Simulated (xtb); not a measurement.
xtb input (GFN2-xTB) for PH3 in a triplet state (two unpaired electrons). This is an excited state: the ground state of phosphine is a pyramidal closed-shell singlet. The triplet relaxes from the pyramidal start to a planar, T-shaped structure, to which the output refers.

```bash
xtb mol.xyz --gfn 2 --ohess tight --chrg 0 --uhf 2
```
mol.xyz:
```
4

P      0.01196390    -0.01159460     0.58469424
H     -0.45773197     1.07194345    -0.11581272
H      1.11524027    -0.09105451    -0.26191105
H     -0.67033187    -0.89961864    -0.18043461
```

Output:

```
-----------------------------------------------------------
     |                   =====================                   |
     |                           x T B                           |
     |                   =====================                   |
     |                         S. Grimme                         |
     |          Mulliken Center for Theoretical Chemistry        |
     |                    University of Bonn                     |
      -----------------------------------------------------------

   xtb is free software: you can redistribute it and/or modify it under
   the terms of the GNU Lesser General Public License as published by
   the Free Software Foundation, either version 3 of the License, or
   (at your option) any later version.

   xtb is distributed in the hope that it will be useful,
   but WITHOUT ANY WARRANTY; without even the implied warranty of
   MERCHANTABILITY or FITNESS FOR A PARTICULAR PURPOSE.  See the
   GNU Lesser General Public License for more details.

   Cite this work as:
   * C. Bannwarth, E. Caldeweyher, S. Ehlert, A. Hansen, P. Pracht,
     J. Seibert, S. Spicher, S. Grimme, WIREs Comput. Mol. Sci., 2020, 11,
     e01493. DOI: 10.1002/wcms.1493

   for GFN2-xTB:
   * C. Bannwarth, S. Ehlert and S. Grimme., J. Chem. Theory Comput., 2019,
     15, 1652-1671. DOI: 10.1021/acs.jctc.8b01176
   for GFN1-xTB:
   * S. Grimme, C. Bannwarth, P. Shushkov, J. Chem. Theory Comput., 2017,
     13, 1989-2009. DOI: 10.1021/acs.jctc.7b00118
   for GFN0-xTB:
   * P. Pracht, E. Caldeweyher, S. Ehlert, S. Grimme, ChemRxiv, 2019, preprint.
     DOI: 10.26434/chemrxiv.8326202.v1
   for GFN-FF:
   * S. Spicher and S. Grimme, Angew. Chem. Int. Ed., 2020, 59, 15665-15673.
     DOI: 10.1002/anie.202004239

   for ALPB and GBSA implicit solvation:
   * S. Ehlert, M. Stahn, S. Spicher, S. Grimme, J. Chem. Theory Comput.,
     2021, 17, 4250-4261. DOI: 10.1021/acs.jctc.1c00471

   for ddCOSMO and CPCM-X implicit solvation:
   * M. Stahn, S. Ehlert, S. Grimme, J. Phys. Chem. A,
     2023, XX, XXXX-XXXX. DOI: 10.1021/acs.jpca.3c04382

   for DFT-D4:
   * E. Caldeweyher, C. Bannwarth and S. Grimme, J. Chem. Phys., 2017,
     147, 034112. DOI: 10.1063/1.4993215
   * E. Caldeweyher, S. Ehlert, A. Hansen, H. Neugebauer, S. Spicher,
     C. Bannwarth and S. Grimme, J. Chem. Phys., 2019, 150, 154122.
     DOI: 10.1063/1.5090222
   * E. Caldeweyher, J.-M. Mewes, S. Ehlert and S. Grimme, Phys. Chem. Chem. Phys.
     2020, 22, 8499-8512. DOI: 10.1039/D0CP00502A

   for sTDA-xTB:
   * S. Grimme and C. Bannwarth, J. Chem. Phys., 2016, 145, 054103.
     DOI: 10.1063/1.4959605

   in the mass-spec context:
   * V. Asgeirsson, C. Bauer and S. Grimme, Chem. Sci., 2017, 8, 4879.
[...]
molecular dipole:
                 x           y           z       tot (Debye)
 q only:        0.096      -0.009      -0.024
   full:        0.285      -0.028      -0.072       0.750
molecular quadrupole (traceless):
                xx          xy          yy          xz          yz          zz
 q only:       -1.212       0.413       2.552      -0.008       0.130      -1.340
  q+dip:       -1.405       0.512       3.177      -0.062       0.169      -1.772
   full:       -1.020       0.264       1.349       0.203       0.031      -0.329

           -------------------------------------------------
          |                Geometry Summary                 |
           -------------------------------------------------

      molecular mass/u    :       33.9975843
   center of mass at/Å    :       -0.3107665       0.0480670       0.0852061
  moments of inertia/u·Å² :        0.1880607E+01   0.4576782E+01   0.6457389E+01
rotational constants/cm⁻¹ :        0.8963929E+01   0.3683294E+01   0.2610596E+01

 * 1 selected distances

     #   Z          #   Z                                           value/Å
     1  15 P        3   1 H                                       1.3879474 (max)

 * 1 distinct bonds (by element types)

   Z      Z             #   av. dist./Å        max./Å        min./Å
   1 H   15 P           1     1.3879474     1.3879474     1.3879474

           -------------------------------------------------
          |               Frequency Printout                |
           -------------------------------------------------
 projected vibrational frequencies (cm⁻¹)
eigval :       -0.00    -0.00     0.00     0.00     0.00     0.00
eigval :      946.89   971.51  1191.17  1295.14  1629.42  2363.80
 reduced masses (amu)
   1: 11.60   2: 27.98   3: 25.88   4: 18.86   5:  2.31   6:  2.52   7:  2.83   8:  2.75
   9:  3.35  10:  1.06  11:  1.02  12:  1.84
 IR intensities (km·mol⁻¹)
   1:  2.24   2:  0.49   3:  2.24   4:  1.30   5:  9.49   6:  0.62   7:  6.60   8: 28.27
   9:234.94  10: 23.40  11:  0.12  12:124.35
 Raman intensities (Ä⁴*amu⁻¹)
   1:  0.00   2:  0.00   3:  0.00   4:  0.00   5:  0.00   6:  0.00   7:  0.00   8:  0.00
   9:  0.00  10:  0.00  11:  0.00  12:  0.00
 output can be read by thermo (or use thermo option).
 writing <g98.out> molden fake output.
 recommended (thermochemical) frequency scaling factor: 1.0
           -------------------------------------------------
          |             Thermodynamic Functions             |
           -------------------------------------------------

c2v symmetry found (for desy threshold:  0.10E+00) used in thermo

          ...................................................
          :                      SETUP                      :
          :.................................................:
          :  # frequencies                           6      :
          :  # imaginary freq.                       0      :
          :  linear?                             false      :
          :  only rotor calc.                    false      :
          :  symmetry                              c2v      :
          :  rotational number                       2      :
          :  scaling factor                  1.0000000      :
          :  rotor cutoff                   50.0000000 cm⁻¹ :
          :  imag. cutoff                  -20.0000000 cm⁻¹ :
          :.................................................:

    mode    ω/cm⁻¹     T·S(HO)/kcal·mol⁻¹    T·S(FR)/kcal·mol⁻¹   T·S(vib)
   ------------------------------------------------------------------------
   ------------------------------------------------------------------------

   temp. (K)  partition function   enthalpy   heat capacity  entropy
                                   cal/mol     cal/K/mol   cal/K/mol   J/K/mol
 298.15  VIB   1.03                   74.081      1.260      0.299
         ROT   285.                  888.752      2.981     14.212
         INT   292.                  962.833      4.241     14.511
Note: The following floating-point exceptions are signalling: IEEE_DENORMAL
normal termination of xtb
         TR   0.192E+27             1481.254      4.968     36.486
         TOT                        2444.0872     9.2090    50.9962   213.3681

       T/K    H(0)-H(T)+PV         H(T)/Eh          T*S/Eh         G(T)/Eh
   ------------------------------------------------------------------------
    298.15    0.389490E-02    0.230268E-01    0.242299E-01   -0.120316E-02
   ------------------------------------------------------------------------

         :::::::::::::::::::::::::::::::::::::::::::::::::::::
         ::                  THERMODYNAMIC                  ::
         :::::::::::::::::::::::::::::::::::::::::::::::::::::
         :: total free energy          -3.903221894875 Eh   ::
         ::.................................................::
         :: total energy               -3.902018733916 Eh   ::
         :: zero point energy           0.019131876439 Eh   ::
         :: G(RRHO) w/o ZPVE           -0.020335037399 Eh   ::
         :: G(RRHO) contrib.           -0.001203160959 Eh   ::
         :::::::::::::::::::::::::::::::::::::::::::::::::::::

optimized geometry written to: xtbopt.xyz

           -------------------------------------------------
          | TOTAL ENERGY               -3.902018733916 Eh   |
          | TOTAL ENTHALPY             -3.878991956663 Eh   |
          | TOTAL FREE ENERGY          -3.903221894875 Eh   |
          | GRADIENT NORM               0.000038494192 Eh/α |
          | HOMO-LUMO GAP               4.956191358380 eV   |
           -------------------------------------------------

------------------------------------------------------------------------
------------------------------------------------------------------------
 total:
 SCF:
 ANC optimizer:
 analytical hessian:
```
